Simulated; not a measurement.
An input:

Input:
```yaml
crystal:
  lattice:
    - [3.7704424549, 0.0, 0.0]
    - [0.0, 3.7704424549, 0.0]
    - [0.0, 0.0, 4.6622224305]
  atoms:
    - { symbol: Sn, position: [0.5, 0.0, 0.2450298603] }
    - { symbol: Sn, position: [0.0, 0.5, 0.7549701397] }
    - { symbol: O, position: [0.0, 0.0, 0.0] }
    - { symbol: O, position: [0.5, 0.5, 0.0] }
kpoints:
  mp_grid: { grid: [11, 11, 9] }
  band_path:
    path:
      - [[0.0, 0.0, 0.0], [0.0, 0.5, 0.0], [0.5, 0.5, 0.0], [0.0, 0.0, 0.0], [0.0, 0.0, 0.5], [0.0, 0.5, 0.5], [0.5, 0.5, 0.5], [0.0, 0.0, 0.5]]  # Γ-X-M-Γ-Z-R-A-Z
      - [[0.0, 0.5, 0.0], [0.0, 0.5, 0.5]]  # X-R
      - [[0.5, 0.5, 0.0], [0.5, 0.5, 0.5]]  # M-A
    npoints: 12
basis: { xc_grid: 2 }
hamiltonian:
  xc: lda
  pseudopotentials: { kind: paw }
scf:
  n_extra_bands: 8
  convergence: { dr2_threshold: 0.0000000001 }
  occupations: { method: gaussian, width: 0.05 }
checkpoint: { write: metal.run }
output:
  forces: true
  stress: true
  eigenvalues: true
  cutoff_correction: 700 eV
  dos:
    e_range: [-15.0, 12.0]
    de: 0.05
    nscf_kmesh: { grid: [17, 17, 13] }
    projected: { site_lists: { cell: [O, Sn] } }
```

How many symmetry operations and irreducible k-points will the run report?

16 operations, 105 of 1089 k-points.

With a cutoff of 420 eV, how many plane waves at Γ?

1279.

It took about 50 core-seconds (a rough figure) on shared server cores.

Space group P4/nmm. The LDA relaxation kept the symmetry of its start; of distortions, only those at the zone centre were tested. A crystal of weakly bound layers computed without a dispersion correction: the cell and the soft elastic constants depend strongly on that. The measured gap is 0.70 eV (temperature not stated; as given in David Waroquiers, Aurélien Lherbier, Anna Miglio et al., Physical Review B (2013), arXiv:1302.6756), which this level misses. Spin–orbit coupling is left out wherever it is not named.

Potentials: the later of the program's two PAW sets.

The program is a plane-wave DFT code.
